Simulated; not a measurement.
# C₃H₅F₃: single points with varied inputs, part 2 of 2

Gaussian basis; the settings change from run to run.

## 6. BLYP/aug-cc-pVDZ

Set apart from the defaults: the search for lower states set to off.

File in.yaml:

```yaml
crystal:
  periodic: [false, false, false]
  atoms:
    - {symbol: C, position_ang: [-0.214272, -1.055587, 0.758438]}
    - {symbol: C, position_ang: [0.285968, -0.307544, -0.463632]}
    - {symbol: C, position_ang: [0.025457, 1.171621, -0.393450]}
    - {symbol: F, position_ang: [-1.284074, 1.448913, -0.298469]}
    - {symbol: F, position_ang: [0.482073, 1.800853, -1.485971]}
    - {symbol: F, position_ang: [0.622784, 1.739210, 0.665691]}
    - {symbol: H, position_ang: [0.274369, -0.699063, 1.666451]}
    - {symbol: H, position_ang: [-0.003375, -2.120978, 0.658090]}
    - {symbol: H, position_ang: [-1.291715, -0.935144, 0.880969]}
    - {symbol: H, position_ang: [1.363783, -0.431018, -0.592018]}
    - {symbol: H, position_ang: [-0.195496, -0.668262, -1.375501]}
basis:
  gaussian: {orbitals: aug-cc-pVDZ}
hamiltonian: {xc: {name: BLYP}}
scf: {lower_state_search: off}
output: {forces: true}
```

Launch:

```
$ dft run in.yaml --threads 2 --pin off --events-out ev --progress --plain --max-ram 22528MiB --backend cpu
```

Output, shortened:

```text
Functional definition: BLYP
  name "BLYP"
  cite "Becke, Phys. Rev. A 38, 3098 (1988) doi:10.1103/PhysRevA.38.3098"
  cite "Lee, Yang & Parr, Phys. Rev. B 37, 785 (1988) doi:10.1103/PhysRevB.37.785"
[...]
1574 factors; their error is unknown
[...]
mean field -11342.67091077 eV, -416.8354676324 hartree, gradient 6.9e-6 eV, S^2 0.000000; 0 other end points of the search recorded, 0 dependent functions left out
[...]
reference -11342.67135584 eV, -416.8354839883 hartree; 25, 25 occupied and 158, 158 virtual orbitals, 1574 factors
Total energy: -11342.67135584 eV, -416.8354839883 hartree
Atom 0 at    -0.214272    -1.055587     0.758438 Å, force    -0.055489    -0.142720     0.152852 eV/Å
Atom 1 at     0.285968    -0.307544    -0.463632 Å, force     0.087147    -0.176993    -0.119773 eV/Å
Atom 2 at     0.025457     1.171621    -0.393450 Å, force     0.201105    -1.061255    -0.078490 eV/Å
Atom 3 at    -1.284074     1.448913    -0.298469 Å, force    -1.705164     0.360271     0.115655 eV/Å
Atom 4 at     0.482073     1.800853    -1.485971 Å, force     0.602920     0.822904    -1.441112 eV/Å
Atom 5 at     0.622784     1.739210     0.665691 Å, force     0.785102     0.739327     1.373921 eV/Å
Atom 6 at     0.274369    -0.699063     1.666451 Å, force     0.192795     0.120078     0.376897 eV/Å
Atom 7 at    -0.003375    -2.120978     0.658090 Å, force     0.083476    -0.447374    -0.031701 eV/Å
Atom 8 at    -1.291715    -0.935144     0.880969 Å, force    -0.434865     0.025321     0.061711 eV/Å
Atom 9 at     1.363783    -0.431018    -0.592018 Å, force     0.422328    -0.074018    -0.053577 eV/Å
Atom 10 at    -0.195496    -0.668262    -1.375501 Å, force    -0.179354    -0.165541    -0.356382 eV/Å
Dipole moment:     0.066363    -0.478605     0.013068 e Å
Checks for a lower state left out: stability, starts, cluster_reference, orbital_swaps, neighbouring_geometries, increment
```

Wall time 2.1 s (2 threads of AMD EPYC 7R13, shared host).

Largest force 1.766 eV/Å, dipole 2.32 D.

## 7. PBE0-DH/ANO-RCC-VTZP

Set apart from the defaults: charge +1, multiplicity 2, density fitting with def2-universal-jkfit, the search for lower states set to light.

in.yaml: that of step 6 with these lines changed.

```diff
@@ -15,5 +15,6 @@
 basis:
-  gaussian: {orbitals: aug-cc-pVDZ}
-hamiltonian: {xc: {name: BLYP}}
-scf: {lower_state_search: off}
-output: {forces: true}
+  gaussian: {orbitals: ANO-RCC-VTZP, fitting: {mean_field: def2-universal-jkfit}}
+total_charge: 1
+magnetization: {spin_polarized: true, initial_magnetization: 1}
+hamiltonian: {xc: {name: PBE0-DH}}
+scf: {lower_state_search: light}
```

Same command.

Output, shortened:

```text
Functional definition: PBE0-DH
  name "PBE0-DH"
  cite "Brémond & Adamo, J. Chem. Phys. 135, 024106 (2011) doi:10.1063/1.3604569"
  cite "Perdew, Burke & Ernzerhof, Phys. Rev. Lett. 77, 3865 (1996) doi:10.1103/PhysRevLett.77.3865"
[...]
546 factors; integrals over basis functions are off by at most 5.1e-1 eV
[...]
mean field -11327.94515556 eV, -416.2943061098 hartree, gradient 4.1e-6 eV, S^2 0.756793; 5 other end points of the search recorded, 0 dependent functions left out
6 core orbitals not correlated: weight in the atoms' cores, before any rotation towards them, 1.000 or more for the frozen orbitals, at most 0.000 for the correlated occupied ones
reference -11327.94517746 eV, -416.2943069148 hartree; 19, 18 occupied and 225, 226 virtual orbitals, 546 factors
second order -41.81135958 eV of doubles, -0.00000000 eV of singles
Total energy: -11333.17159741 eV, -416.4863743052 hartree
Relativity: scalar
```

Wall time 43 s (2 threads of AMD EPYC 7R13, shared host); peak memory 0.63 GiB.

⟨S²⟩ 0.757.

## 8. BLYP/def2-TZVPD

This run has atoms shaken by 0.08 Å, a grid of angular degree 47, D3(BJ) with three-body dispersion.

File in.yaml:

```yaml
crystal:
  periodic: [false, false, false]
  atoms:
    - {symbol: C, position_ang: [-0.300541, -1.037449, 0.726841]}
    - {symbol: C, position_ang: [0.270894, -0.235843, -0.496801]}
    - {symbol: C, position_ang: [0.136024, 1.261457, -0.475337]}
    - {symbol: F, position_ang: [-1.281574, 1.382276, -0.307775]}
    - {symbol: F, position_ang: [0.508274, 1.873134, -1.515238]}
    - {symbol: F, position_ang: [0.487557, 1.702798, 0.662293]}
    - {symbol: H, position_ang: [0.050029, -0.776320, 1.631852]}
    - {symbol: H, position_ang: [-0.132458, -2.163926, 0.720885]}
    - {symbol: H, position_ang: [-1.307733, -0.900469, 0.905556]}
    - {symbol: H, position_ang: [1.172042, -0.439258, -0.639243]}
    - {symbol: H, position_ang: [-0.105525, -0.680658, -1.598995]}
basis:
  gaussian: {orbitals: def2-TZVPD, final_grid: {core_spheres: 20, valence_spheres: 16, degree: 47}}
hamiltonian: {xc: {name: BLYP}, dispersion: d3bjatm}
output: {forces: true}
```

Launch:

```
$ dft run in.yaml --threads 2 --pin off --events-out ev --progress --plain --max-ram 22528MiB --backend cuda --devices 0, --max-vram 18GiB
```

Output, shortened:

```text
Functional definition: BLYP
  name "BLYP"
  cite "Becke, Phys. Rev. A 38, 3098 (1988) doi:10.1103/PhysRevA.38.3098"
  cite "Lee, Yang & Parr, Phys. Rev. B 37, 785 (1988) doi:10.1103/PhysRevB.37.785"
[...]
1368 factors; their error is unknown
[...]
mean field -11344.24147535 eV, -416.8931848162 hartree, gradient 1.8e-5 eV, S^2 0.000000; 0 other end points of the search recorded, 0 dependent functions left out
[...]
reference -11344.24186449 eV, -416.8931991168 hartree; 25, 25 occupied and 251, 251 virtual orbitals, 1368 factors
Total energy: -11344.61671258 eV, -416.9069745299 hartree
Atom 0 at    -0.300541    -1.037449     0.726841 Å, force     0.622983    -1.928470    -3.102430 eV/Å
Atom 1 at     0.270894    -0.235843    -0.496801 Å, force    -6.972405    -1.290024    -1.828042 eV/Å
Atom 2 at     0.136024     1.261457    -0.475337 Å, force    -5.232708    -5.141793     1.292824 eV/Å
Atom 3 at    -1.281574     1.382276    -0.307775 Å, force    -1.178278     0.991771    -1.252806 eV/Å
Atom 4 at     0.508274     1.873134    -1.515238 Å, force     1.505085     2.329898    -2.498620 eV/Å
Atom 5 at     0.487557     1.702798     0.662293 Å, force     3.231711     2.742022     3.297902 eV/Å
Atom 6 at     0.050029    -0.776320     1.631852 Å, force     2.205122     1.460813     3.129263 eV/Å
Atom 7 at    -0.132458    -2.163926     0.720885 Å, force     0.010263     1.138746    -0.688071 eV/Å
Atom 8 at    -1.307733    -0.900469     0.905556 Å, force    -2.633455     0.314213    -0.422055 eV/Å
Atom 9 at     1.172042    -0.439258    -0.639243 Å, force     8.366307    -1.843799    -0.593815 eV/Å
Atom 10 at    -0.105525    -0.680658    -1.598995 Å, force     0.075375     1.226621     2.665849 eV/Å
Dipole moment:     0.285472    -0.324069    -0.014194 e Å
```

It took 2.8 s on 1 × H100 (card shared with other runs) with 2 threads of AMD EPYC 7R13, shared host; peak host memory 0.86 GiB.

Largest force 8.588 eV/Å, dipole 2.08 D.

## 9. SVWN5/6-31++G**

Options: charge +1, multiplicity 2, coordinates scaled by 1.25.

File in.yaml:

```yaml
crystal:
  periodic: [false, false, false]
  atoms:
    - {symbol: C, position_ang: [-0.267840, -1.319484, 0.948048]}
    - {symbol: C, position_ang: [0.357460, -0.384430, -0.579540]}
    - {symbol: C, position_ang: [0.031821, 1.464527, -0.491812]}
    - {symbol: F, position_ang: [-1.605093, 1.811141, -0.373087]}
    - {symbol: F, position_ang: [0.602591, 2.251066, -1.857463]}
    - {symbol: F, position_ang: [0.778480, 2.174012, 0.832114]}
    - {symbol: H, position_ang: [0.342961, -0.873828, 2.083064]}
    - {symbol: H, position_ang: [-0.004218, -2.651222, 0.822613]}
    - {symbol: H, position_ang: [-1.614643, -1.168930, 1.101211]}
    - {symbol: H, position_ang: [1.704728, -0.538773, -0.740022]}
    - {symbol: H, position_ang: [-0.244371, -0.835327, -1.719376]}
basis:
  gaussian: {orbitals: "6-31++G**"}
total_charge: 1
magnetization: {spin_polarized: true, initial_magnetization: 1}
hamiltonian: {xc: {name: SVWN5}}
```

Launch:

```
$ dft run in.yaml --threads 2 --pin off --events-out ev --progress --plain --max-ram 22528MiB --backend cpu
```

Output:

```text
Functional definition: SVWN5
  name "SVWN5"
  cite "Dirac, Proc. Camb. Phil. Soc. 26, 376 (1930) doi:10.1017/S0305004100016108"
  cite "Slater, Phys. Rev. 81, 385 (1951) doi:10.1103/PhysRev.81.385"
  cite "Vosko, Wilk & Nusair, Can. J. Phys. 58, 1200 (1980) doi:10.1139/p80-159"
  exchange = slater_x
  correlation = vwn5_c
1350 factors; their error is unknown
mean field evaluation 1: about -11227.7363 eV, gradient 5.9e1 eV
mean field evaluation 2: about -11140.9980 eV, gradient 1.6e2 eV
mean field evaluation 4: about -11235.4325 eV, gradient 3.2e1 eV
mean field evaluation 8: about -11241.1691 eV, gradient 6.1e0 eV
mean field evaluation 16: about -11241.5016 eV, gradient 1.1e-1 eV
mean field evaluation 32: about -11241.0499 eV, gradient 7.7e0 eV
mean field evaluation 64: about -11241.0866 eV, gradient 3.1e0 eV
mean field -11241.39729722 eV, -413.1137309802 hartree, gradient 2.6e-6 eV, S^2 0.751217; 10 other end points of the search recorded, 0 dependent functions left out
reference -11241.39735967 eV, -413.1137332750 hartree; 25, 24 occupied and 119, 120 virtual orbitals, 1350 factors
Total energy: -11241.39735967 eV, -413.1137332750 hartree
```

Wall time 11 s (2 threads of AMD EPYC 7R13, shared host).

⟨S²⟩ 0.751.

## 10. r2SCANh/def2-TZVPD

Set apart from the defaults: D3(BJ) dispersion, high accuracy.

File in.yaml:

```yaml
crystal:
  periodic: [false, false, false]
  atoms:
    - {symbol: C, position_ang: [-0.214272, -1.055587, 0.758438]}
    - {symbol: C, position_ang: [0.285968, -0.307544, -0.463632]}
    - {symbol: C, position_ang: [0.025457, 1.171621, -0.393450]}
    - {symbol: F, position_ang: [-1.284074, 1.448913, -0.298469]}
    - {symbol: F, position_ang: [0.482073, 1.800853, -1.485971]}
    - {symbol: F, position_ang: [0.622784, 1.739210, 0.665691]}
    - {symbol: H, position_ang: [0.274369, -0.699063, 1.666451]}
    - {symbol: H, position_ang: [-0.003375, -2.120978, 0.658090]}
    - {symbol: H, position_ang: [-1.291715, -0.935144, 0.880969]}
    - {symbol: H, position_ang: [1.363783, -0.431018, -0.592018]}
    - {symbol: H, position_ang: [-0.195496, -0.668262, -1.375501]}
basis:
  gaussian: {orbitals: def2-TZVPD}
hamiltonian: {xc: {name: r2SCANh}, dispersion: d3bj}
accuracy: high
```

Launch:

```
$ dft run in.yaml --threads 2 --pin off --events-out ev --progress --plain --max-ram 22528MiB --backend cuda --devices 0, --max-vram 18GiB
```

Output, shortened:

```text
Warning: the engine holds no damping parameters fitted to this dispersion correction and functional, so the run takes those fitted to r2scanh beside the three-body term, which d3bj leaves out (hamiltonian.dispersion, under Limitations)
Functional definition: r2SCANh
  name "r2SCANh"
  cite "Bursch, Neugebauer, Ehlert & Grimme, J. Chem. Phys. 156, 134105 (2022) doi:10.1063/5.0086040"
  cite "Furness, Kaplan, Ning, Perdew & Sun, J. Phys. Chem. Lett. 11, 8208 (2020) doi:10.1021/acs.jpclett.0c02405"
  cite "Furness, Kaplan, Ning, Perdew & Sun, J. Phys. Chem. Lett. 11, 9248 (2020) doi:10.1021/acs.jpclett.0c03077"
  parent r2scan
[...]
4535 factors; integrals over basis functions are off by at most 4.0e-9 eV
[...]
mean field -11343.04607899 eV, -416.8492548103 hartree, gradient 6.1e-9 eV, S^2 0.000000; 0 other end points of the search recorded, 0 dependent functions left out
reference -11343.04608027 eV, -416.8492548570 hartree; 25, 25 occupied and 251, 251 virtual orbitals, 4535 factors
Total energy: -11343.09624779 eV, -416.8510984794 hartree
```

Run time: 7.5 s. Hardware: 1 × H100 (card shared with other runs) with 2 threads of AMD EPYC 7R13, shared host; peak host memory 1.4 GiB.

## 11. The runs in one table

```tsv
level	charge	multiplicity	geometry	functions	energy (eV)	time
PBE/6-31++G**	0	1	shaken	144	-11330.782	2.1 s
RPA/ANO-RCC-VTZP	0	1	shaken	250	-11336.128	18 s
SVWN5/def2-TZVPP	1	2	relaxed, point charge	256	-11250.529	9 s
B97/def2-TZVPD	0	1	relaxed	276	-11344.998	3.2 s
BLYP/aug-cc-pVDZ	0	1	relaxed	183	-11342.671	2.1 s
PBE0-DH/ANO-RCC-VTZP	1	2	relaxed	250	-11333.172	43 s
BLYP/def2-TZVPD	0	1	shaken	276	-11344.617	2.8 s
SVWN5/6-31++G**	1	2	scaled	144	-11241.397	11 s
r2SCANh/def2-TZVPD	0	1	relaxed	276	-11343.096	7.5 s
```

## 12. Outcome

The summary covers parts 1 to 2.

| quantity | value |
| --- | --- |
| runs | 9 |
| quickest | BLYP/aug-cc-pVDZ, 2.1 s |
| slowest | PBE0-DH/ANO-RCC-VTZP, 43 s |
| spread of total energies, same state and geometry | 2.3 eV |
| dipole, same state and geometry | 2.32 to 2.39 D |

**Reading.** PBE0-DH/ANO-RCC-VTZP took 20 times as long as BLYP/aug-cc-pVDZ. The jobs differ in tasks and options as well as level. The totals spread over 2 eV; they can't be compared across methods or bases. At the PBE0-D4/def2-TZVP geometry and in the same state, runs without warnings or point charges leave forces up to 1.77 eV/Å (BLYP/aug-cc-pVDZ), against 9.5 eV/Å where the atoms were moved.
